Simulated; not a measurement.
We consider fcc Ir, described by PBEsol (PAW).

Numerical settings: plane-wave cutoff 520 eV, 30×30×30 k mesh, Fermi–Dirac smearing of 0.077 eV (set automatically), no spin polarisation, scalar-relativistic PAW data made under PBE.

Computed at the level's own relaxed cell.

```
Ir
1.0
    0.00000     1.91516     1.91516
    1.91516     0.00000     1.91516
    1.91516     1.91516     0.00000
Ir
1
Direct
  0.00000   0.00000   0.00000
```

Problem. Give the elastic tensor (Voigt notation, GPa, ions relaxed, in the Cartesian axes of the cell as printed).

Solution. 
```
  645.7   257.0   257.0     0.0     0.0     0.0
  257.0   645.7   257.0     0.0     0.0     0.0
  257.0   257.0   645.7     0.0     0.0     0.0
    0.0     0.0     0.0   283.2     0.0     0.0
    0.0     0.0     0.0     0.0   283.2     0.0
    0.0     0.0     0.0     0.0     0.0   283.2
```

Measured, for comparison: elastic constant C11 590 GPa, elastic constant C12 249 GPa, elastic constant C44 262 GPa (temperature not stated, not corrected to a static lattice; as tabulated in Mehl and Papaconstantopoulos (1996), arXiv:mtrl-th/9602003). Computed less measured: elastic constant C11 +9 %, elastic constant C12 +3.2 %, elastic constant C44 +8 %. A static lattice is as a rule a little smaller and stiffer than an uncorrected measurement, which can account for part of these differences.

Spin–orbit coupling is not included.

The computed numbers hold no vibrational or temperature effects.
